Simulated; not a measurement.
# SiH₄O (triplet): correlated methods under varied settings at distance Si1–H5 along a hydrogen transfer = 1.381 Å

What do other methods and options give for SiH₄O (triplet) at this geometry, and how long do they take?

Program: an electronic-structure code, Gaussian basis. Level of theory: the settings change from run to run. These are calculated values, not measurements.

10 further runs of the same task are left out: 10 that didn't finish.

**1. What is computed**

The geometry derives from fragments relaxed apart (PBE0/def2-TZVP) and kept rigid, so it is no stationary point. A hydrogen atom is moved between rigid fragments.

6 atoms, charge 0, spin multiplicity 3.

Atoms are counted from 1 here; the program's logs count them from 0.

Bond lengths: Si1–H2 1.485 Å, Si1–H3 1.485 Å, Si1–H4 1.485 Å, Si1–H5 1.381 Å. Angles: H2–Si1–H3 109.5°, H2–Si1–H4 109.5°, H2–Si1–H5 109.5°, H3–Si1–H4 109.5°, H3–Si1–H5 109.5°, H4–Si1–H5 109.5°.

**2. NEVPT4(SD)(6,6)/STO-3G**

in.yaml

```yaml
crystal:
  periodic: [false, false, false]
  atoms:
    - {symbol: Si, position_ang: [-1.041587, 0.000000, 0.000000]}
    - {symbol: H, position_ang: [-1.536459, 1.399708, 0.000000]}
    - {symbol: H, position_ang: [-1.536458, -0.699854, 1.212183]}
    - {symbol: H, position_ang: [-1.536459, -0.699854, -1.212183]}
    - {symbol: H, position_ang: [0.339413, 0.000000, 0.000000]}
    - {symbol: O, position_ang: [2.097413, 0.000000, 0.000000]}
basis:
  gaussian: {orbitals: STO-3G, point_charges: [{charge: 0.50, position_ang: [6.690, -0.354, -0.534]}]}
magnetization: {spin_polarized: false, initial_magnetization: 2}
correlation: {method: fic_nevpt4_sd, electrons: outside_noble_gas, active_space: {window: {electrons: 6, orbitals: 6}}}
accuracy: high
```

Started as:

```console
$ dft run in.yaml --threads 1 --pin off --events-out ev --progress --plain --max-ram 2393MiB
```

Output:

```text
Functional definition: HF
  name "HF"
  cite "Fock, Z. Phys. 61, 126 (1930) doi:10.1007/BF01340294"
  parent pbe
  exchange = exact_x
  correlation = 0
294 factors; integrals over basis functions are off by at most 3.7e-8 eV
mean field evaluation 1: about -9838.9150 eV, gradient 1.5e1 eV
mean field evaluation 2: about -9838.9387 eV, gradient 1.5e1 eV
mean field evaluation 4: about -9842.4136 eV, gradient 9.9e-1 eV
mean field evaluation 8: about -9842.4178 eV, gradient 1.3e-3 eV
mean field evaluation 16: about -9842.4179 eV, gradient 5.5e-5 eV
mean field evaluation 32: about -9842.4179 eV, gradient 7.1e-4 eV
mean field evaluation 64: about -9842.4179 eV, gradient 2.6e-3 eV
mean field -9842.41792829 eV, -361.7021874341 hartree, gradient 3.8e-9 eV, S^2 2.000000; 8 other end points of the search recorded, 0 dependent functions left out
reference -9842.41792829 eV, -361.7021874341 hartree; 14, 12 occupied and 4, 6 virtual orbitals, 294 factors
state -9843.32054469 eV, -361.7353579752 hartree
state -9843.32054469 eV, -361.7353579752 hartree; corrected -9844.26592276 eV, -361.7700999782 hartree
Total energy: -9844.26592276 eV, -361.7700999782 hartree
```

Wall time 0.9 s (1 thread of Arm Neoverse V2, shared host).

From the report: 400 determinants; active occupations 1.98, 1.97, 1.00, 1.00, 0.03, 0.02.

**3. HF/def2-SVP**

in.yaml

```yaml
crystal:
  periodic: [false, false, false]
  atoms:
    - {symbol: Si, position_ang: [-1.041587, 0.000000, 0.000000]}
    - {symbol: H, position_ang: [-1.536459, 1.399708, 0.000000]}
    - {symbol: H, position_ang: [-1.536458, -0.699854, 1.212183]}
    - {symbol: H, position_ang: [-1.536459, -0.699854, -1.212183]}
    - {symbol: H, position_ang: [0.339413, 0.000000, 0.000000]}
    - {symbol: O, position_ang: [2.097413, 0.000000, 0.000000]}
basis:
  gaussian: {orbitals: def2-SVP}
magnetization: {spin_polarized: true, initial_magnetization: 2}
hamiltonian: {xc: hf}
output: {forces: true, orbitals: {seedname: orbitals}}
```

The command is unchanged.

Output (excerpt; [...] marks lines left out):

```text
Functional definition: HF
  name "HF"
  cite "Fock, Z. Phys. 61, 126 (1930) doi:10.1007/BF01340294"
  parent pbe
[...]
497 factors; integrals over basis functions are off by at most 1.1e-3 eV
[...]
mean field -9955.43512754 eV, -365.8554929009 hartree, gradient 9.6e-6 eV, S^2 2.007456; 3 other end points of the search recorded, 0 dependent functions left out
[...]
reference -9955.43512754 eV, -365.8554929009 hartree; 14, 12 occupied and 38, 40 virtual orbitals, 497 factors
Total energy: -9955.43512754 eV, -365.8554929009 hartree
Atom 0 at    -1.041587     0.000000     0.000000 Å, force    -2.551060     0.013553     0.000000 eV/Å
Atom 1 at    -1.536459     1.399708     0.000000 Å, force    -0.030854    -0.045180     0.000000 eV/Å
Atom 2 at    -1.536458    -0.699854     1.212183 Å, force    -0.027102     0.017414    -0.034953 eV/Å
Atom 3 at    -1.536459    -0.699854    -1.212183 Å, force    -0.027102     0.017414     0.034953 eV/Å
Atom 4 at     0.339413     0.000000     0.000000 Å, force     1.371567     0.000184    -0.000000 eV/Å
Atom 5 at     2.097413     0.000000     0.000000 Å, force     1.264551    -0.003386    -0.000000 eV/Å
Dipole moment:     0.023941    -0.000463    -0.000000 e Å
```

Wall time 0.99 s (1 thread of Arm Neoverse V2, shared host).

From the report: ⟨S²⟩ of the determinant 2.007 (pure triplet: 2.00).

**4. BCCD(T) on ROHF/cc-pVDZ**

Edit in.yaml of step 3 so:

```diff
@@ -10,5 +10,6 @@
 basis:
-  gaussian: {orbitals: def2-SVP}
-magnetization: {spin_polarized: true, initial_magnetization: 2}
-hamiltonian: {xc: hf}
-output: {forces: true, orbitals: {seedname: orbitals}}
+  gaussian: {orbitals: cc-pVDZ}
+magnetization: {spin_polarized: false, initial_magnetization: 2}
+correlation: {method: bccd_t, electrons: outside_noble_gas}
+accuracy: high
+scf: {lower_state_search: off}
```

The command is unchanged.

Output (excerpt; [...] marks lines left out):

```text
Functional definition: HF
  name "HF"
  cite "Fock, Z. Phys. 61, 126 (1930) doi:10.1007/BF01340294"
  parent pbe
[...]
1125 factors; integrals over basis functions are off by at most 4.4e-9 eV
[...]
mean field -9959.66365707 eV, -366.0108884947 hartree, gradient 2.5e-8 eV, S^2 2.000000; 0 other end points of the search recorded, 0 dependent functions left out
6 core orbitals not correlated: weight in the atoms' cores, before any rotation towards them, 1.000 or more for the frozen orbitals, at most 0.000 for the correlated occupied ones
reference -9959.66365707 eV, -366.0108884947 hartree; 8, 6 occupied and 38, 40 virtual orbitals, 1125 factors
second order -6.11106090 eV of doubles, -0.10173263 eV of singles
cycle   1  -7.17899884 eV  change   -9.6e-1 eV  update   6.3e-2
[...]
cycle  28  -7.46983607 eV  change   1.1e-10 eV  update   1.4e-9
perturbative correction -0.10443769 eV, -0.0038380144 hartree
Total energy: -9967.23793083 eV, -366.2892379214 hartree
Checks for a lower state left out: stability, starts, cluster_reference, orbital_swaps, neighbouring_geometries, increment
```

It took 4 s on 1 thread of Arm Neoverse V2, shared host; peak memory 0.28 GiB.

From the report: correlation -7.5743 eV; largest double amplitude 0.04.

**5. CASSCF(2,3)/6-31G**

Edit in.yaml of step 4 so:

```diff
@@ -10,6 +10,5 @@
 basis:
-  gaussian: {orbitals: cc-pVDZ}
+  gaussian: {orbitals: 6-31G}
 magnetization: {spin_polarized: false, initial_magnetization: 2}
-correlation: {method: bccd_t, electrons: outside_noble_gas}
-accuracy: high
-scf: {lower_state_search: off}
+correlation: {active_space: {window: {electrons: 2, orbitals: 3}}}
+output: {forces: true}
```

Launched as before.

Output (excerpt; [...] marks lines left out):

```text
Functional definition: HF
  name "HF"
  cite "Fock, Z. Phys. 61, 126 (1930) doi:10.1007/BF01340294"
  parent pbe
[...]
343 factors; integrals over basis functions are off by at most 1.8e-4 eV
[...]
mean field -9957.55206573 eV, -365.9332889444 hartree, gradient 2.8e-6 eV, S^2 2.000000; 8 other end points of the search recorded, 0 dependent functions left out
reference -9957.55206573 eV, -365.9332889444 hartree; 14, 12 occupied and 16, 18 virtual orbitals, 343 factors
state -9957.55206573 eV, -365.9332889444 hartree
[...]
Total energy: -9957.55206573 eV, -365.9332889444 hartree
Atom 0 at    -1.041587     0.000000     0.000000 Å, force    -2.521805     0.013198     0.000000 eV/Å
Atom 1 at    -1.536459     1.399708     0.000000 Å, force    -0.099344     0.138946     0.000000 eV/Å
Atom 2 at    -1.536458    -0.699854     1.212183 Å, force    -0.096490    -0.074631     0.122633 eV/Å
Atom 3 at    -1.536459    -0.699854    -1.212183 Å, force    -0.096490    -0.074631    -0.122633 eV/Å
Atom 4 at     0.339413     0.000000     0.000000 Å, force     1.536218     0.000029    -0.000000 eV/Å
Atom 5 at     2.097413     0.000000     0.000000 Å, force     1.277911    -0.002912    -0.000000 eV/Å
Dipole moment:     0.031587    -0.000275    -0.000000 e Å
```

Run time: 0.57 s. Hardware: 1 thread of Arm Neoverse V2, shared host.

From the report: 9 determinants; active occupations 1.00, 1.00, 0.00. With so small a space the active step adds no correlation: the energy is the mean field's.

**6. CISDTQ/STO-3G**

Edit in.yaml of step 5 so:

```diff
@@ -10,5 +10,6 @@
 basis:
-  gaussian: {orbitals: 6-31G}
+  gaussian: {orbitals: STO-3G}
 magnetization: {spin_polarized: false, initial_magnetization: 2}
-correlation: {active_space: {window: {electrons: 2, orbitals: 3}}}
+correlation: {active_space: {ras: {orbitals: [6, 2, 4], electrons: 14, max_holes: 4, max_particles: 4}, fixed_orbitals: true}}
+accuracy: high
 output: {forces: true}
```

Same command.

Output (excerpt; [...] marks lines left out):

```text
Functional definition: HF
  name "HF"
  cite "Fock, Z. Phys. 61, 126 (1930) doi:10.1007/BF01340294"
  parent pbe
[...]
294 factors; integrals over basis functions are off by at most 5.2e-8 eV
[...]
mean field -9842.42284255 eV, -361.7023680299 hartree, gradient 1.3e-8 eV, S^2 2.000000; 10 other end points of the search recorded, 0 dependent functions left out
reference -9842.42284255 eV, -361.7023680299 hartree; 14, 12 occupied and 4, 6 virtual orbitals, 294 factors
state -9844.31391055 eV, -361.7718634969 hartree
[...]
Total energy: -9844.31391055 eV, -361.7718634969 hartree
Atom 0 at    -1.041587     0.000000     0.000000 Å, force    -3.132044     0.000957     0.000000 eV/Å
Atom 1 at    -1.536459     1.399708     0.000000 Å, force     0.271563    -0.866349    -0.000000 eV/Å
Atom 2 at    -1.536458    -0.699854     1.212183 Å, force     0.273264     0.433099    -0.749273 eV/Å
Atom 3 at    -1.536459    -0.699854    -1.212183 Å, force     0.273264     0.433099     0.749273 eV/Å
Atom 4 at     0.339413     0.000000     0.000000 Å, force     1.155733    -0.000045    -0.000000 eV/Å
Atom 5 at     2.097413     0.000000     0.000000 Å, force     1.158220    -0.000762    -0.000000 eV/Å
Dipole moment:     0.025384     0.000043    -0.000000 e Å
```

It took 1.3 s on 1 thread of Arm Neoverse V2, shared host.

From the report: 85,176 determinants.

**7. HF/cc-pVDZ**

Edit in.yaml of step 6 so:

```diff
@@ -10,6 +10,6 @@
 basis:
-  gaussian: {orbitals: STO-3G}
-magnetization: {spin_polarized: false, initial_magnetization: 2}
-correlation: {active_space: {ras: {orbitals: [6, 2, 4], electrons: 14, max_holes: 4, max_particles: 4}, fixed_orbitals: true}}
+  gaussian: {orbitals: cc-pVDZ, point_charges: [{charge: 0.50, position_ang: [6.492, -0.708, -0.585]}]}
+magnetization: {spin_polarized: true, initial_magnetization: 2}
+hamiltonian: {xc: hf}
 accuracy: high
-output: {forces: true}
+output: {forces: true, orbitals: {seedname: orbitals}}
```

Launched as before.

Output (excerpt; [...] marks lines left out):

```text
Functional definition: HF
  name "HF"
  cite "Fock, Z. Phys. 61, 126 (1930) doi:10.1007/BF01340294"
  parent pbe
[...]
1125 factors; integrals over basis functions are off by at most 5.6e-9 eV
[...]
mean field -9959.80835902 eV, -366.0162061936 hartree, gradient 8.7e-11 eV, S^2 2.006956; 3 other end points of the search recorded, 0 dependent functions left out
[...]
reference -9959.80835902 eV, -366.0162061936 hartree; 14, 12 occupied and 38, 40 virtual orbitals, 1125 factors
Total energy: -9959.80835902 eV, -366.0162061936 hartree
Atom 0 at    -1.041587     0.000000     0.000000 Å, force    -2.694324     0.012464    -0.006676 eV/Å
Atom 1 at    -1.536459     1.399708     0.000000 Å, force    -0.017554     0.038655     0.001748 eV/Å
Atom 2 at    -1.536458    -0.699854     1.212183 Å, force    -0.015671    -0.024419     0.038524 eV/Å
Atom 3 at    -1.536459    -0.699854    -1.212183 Å, force    -0.020246    -0.024702    -0.035511 eV/Å
Atom 4 at     0.339413     0.000000     0.000000 Å, force     1.515081    -0.005327    -0.004720 eV/Å
Atom 5 at     2.097413     0.000000     0.000000 Å, force     1.233808     0.004907     0.007946 eV/Å
Dipole moment:    -0.027780     0.003771     0.003508 e Å
```

Wall time 3.5 s (1 thread of Arm Neoverse V2, shared host).

From the report: ⟨S²⟩ of the determinant 2.007 (pure triplet: 2.00).

**8. MRCISD+Q(relaxed)(4,5)/STO-3G**

Edit in.yaml of step 7 so:

```diff
@@ -10,6 +10,4 @@
 basis:
-  gaussian: {orbitals: cc-pVDZ, point_charges: [{charge: 0.50, position_ang: [6.492, -0.708, -0.585]}]}
-magnetization: {spin_polarized: true, initial_magnetization: 2}
-hamiltonian: {xc: hf}
-accuracy: high
-output: {forces: true, orbitals: {seedname: orbitals}}
+  gaussian: {orbitals: STO-3G}
+magnetization: {spin_polarized: false, initial_magnetization: 2}
+correlation: {method: fic_mrcisd_q_relaxed, electrons: outside_noble_gas, active_space: {window: {electrons: 4, orbitals: 5}}}
```

Launched as before.

Output (excerpt; [...] marks lines left out):

```text
Functional definition: HF
  name "HF"
  cite "Fock, Z. Phys. 61, 126 (1930) doi:10.1007/BF01340294"
  parent pbe
[...]
208 factors; integrals over basis functions are off by at most 3.2e-5 eV
[...]
mean field -9842.42268421 eV, -361.7023622110 hartree, gradient 1.2e-6 eV, S^2 2.000000; 9 other end points of the search recorded, 0 dependent functions left out
reference -9842.42268421 eV, -361.7023622110 hartree; 14, 12 occupied and 4, 6 virtual orbitals, 208 factors
state -9842.86968732 eV, -361.7187892724 hartree
contracted CI cycle   1: correlation 0.00000000 eV, 0.0000000000 hartree, residual 7.38e0 eV
contracted CI cycle   2: correlation -1.37104110 eV, -0.0503848309 hartree, residual 1.21e0 eV
contracted CI cycle   3: correlation -1.40381016 eV, -0.0515890719 hartree, residual 2.27e-1 eV
contracted CI cycle   4: correlation -1.40506017 eV, -0.0516350089 hartree, residual 6.64e-2 eV
contracted CI cycle   5: correlation -1.40517138 eV, -0.0516390957 hartree, residual 1.94e-2 eV
contracted CI cycle   6: correlation -1.40517991 eV, -0.0516394094 hartree, residual 4.88e-3 eV
contracted CI cycle   7: correlation -1.40518044 eV, -0.0516394285 hartree, residual 1.23e-3 eV
state -9842.86968732 eV, -361.7187892724 hartree; corrected -9844.32772896 eV, -361.7723713144 hartree
Total energy: -9844.32772896 eV, -361.7723713144 hartree
```

It took 0.78 s on 1 thread of Arm Neoverse V2, shared host.

From the report: 100 determinants; active occupations 1.97, 1.00, 1.00, 0.03, 0.00.

**9. CCSDT on UHF/STO-3G**

Edit in.yaml of step 8 so:

```diff
@@ -11,3 +11,4 @@
   gaussian: {orbitals: STO-3G}
-magnetization: {spin_polarized: false, initial_magnetization: 2}
-correlation: {method: fic_mrcisd_q_relaxed, electrons: outside_noble_gas, active_space: {window: {electrons: 4, orbitals: 5}}}
+magnetization: {spin_polarized: true, initial_magnetization: 2}
+correlation: {method: ccsdt, electrons: outside_noble_gas, diis_vectors: 4}
+output: {forces: true}
```

The command is unchanged.

Output (excerpt; [...] marks lines left out):

```text
Functional definition: HF
  name "HF"
  cite "Fock, Z. Phys. 61, 126 (1930) doi:10.1007/BF01340294"
  parent pbe
[...]
290 factors; integrals over basis functions are off by at most 4.0e-8 eV
[...]
mean field -9842.42972066 eV, -361.7026207959 hartree, gradient 8.7e-7 eV, S^2 2.000914; 11 other end points of the search recorded, 0 dependent functions left out
determinant -9842.42972066 eV, -361.7026207959 hartree, with singles and doubles -9844.30064586 eV, -361.7713760287 hartree
determinant -9842.27542832 eV, -361.6969506569 hartree, with singles and doubles -9844.13210748 eV, -361.7651823574 hartree
determinant -9842.42972066 eV, -361.7026207959 hartree, with singles and doubles -9844.30069104 eV, -361.7713776889 hartree
determinant -9842.27542832 eV, -361.6969506569 hartree, with singles and doubles -9844.13206625 eV, -361.7651808422 hartree
[...]
reference -9842.42972066 eV, -361.7026207959 hartree; 8, 6 occupied and 4, 6 virtual orbitals, 290 factors
second order -1.24438138 eV of doubles, -0.00000000 eV of singles
cycle   1  -1.64745304 eV  change   -4.0e-1 eV  update   5.2e-2
[...]
cycle  16  -1.88481020 eV  change   6.8e-11 eV  update   1.2e-9
[...]
Total energy: -9844.31453086 eV, -361.7718862931 hartree
Atom 0 at    -1.041587     0.000000     0.000000 Å, force    -3.131527     0.000958     0.000000 eV/Å
Atom 1 at    -1.536459     1.399708     0.000000 Å, force     0.271045    -0.865069    -0.000000 eV/Å
Atom 2 at    -1.536458    -0.699854     1.212183 Å, force     0.272745     0.432460    -0.748164 eV/Å
Atom 3 at    -1.536459    -0.699854    -1.212183 Å, force     0.272745     0.432460     0.748164 eV/Å
Atom 4 at     0.339413     0.000000     0.000000 Å, force     1.157037    -0.000045    -0.000000 eV/Å
Atom 5 at     2.097413     0.000000     0.000000 Å, force     1.157956    -0.000762    -0.000000 eV/Å
Dipole moment:     0.025387     0.000043    -0.000000 e Å
```

Wall time 2.4 s (1 thread of Arm Neoverse V2, shared host).

From the report: ⟨S²⟩ of the determinant 2.001 (pure triplet: 2.00); correlation -1.8848 eV; T1 0.003; largest double amplitude 0.07.

**10. All runs side by side**

Where basis and cores are those of an earlier UCCSDT(Q)/cc-pVDZ run (-9967.2644 eV), and the state is the same kind, the miss against it is given.

```csv
level,correlated,functions,energy (eV),from UCCSDT(Q) (meV),time
"NEVPT4(SD)(6,6)/STO-3G (beside a point charge)",outside noble gas,18,-9844.2659,,0.9 s
HF/def2-SVP,,52,-9955.4351,,0.99 s
BCCD(T) on ROHF/cc-pVDZ,outside noble gas,52,-9967.2379,26.5,4 s
"CASSCF(2,3)/6-31G",,30,-9957.5521,,0.57 s
CISDTQ/STO-3G,outside noble gas,18,-9844.3139,,1.3 s
HF/cc-pVDZ (beside a point charge),,52,-9959.8084,,3.5 s
"MRCISD+Q(relaxed)(4,5)/STO-3G",outside noble gas,18,-9844.3277,,0.78 s
CCSDT on UHF/STO-3G,outside noble gas,18,-9844.3145,,2.4 s
```

**11. Results**

```
quantity                         value
    runs                             8
quickest     CASSCF(2,3)/6-31G, 0.57 s
 slowest  BCCD(T) on ROHF/cc-pVDZ, 4 s
```

**Reading.** Total energies in different bases, with other cores or another treatment of relativity can't be set against each other. BCCD(T) on ROHF/cc-pVDZ took 7 times as long as CASSCF(2,3)/6-31G; the jobs differ in more than the method.
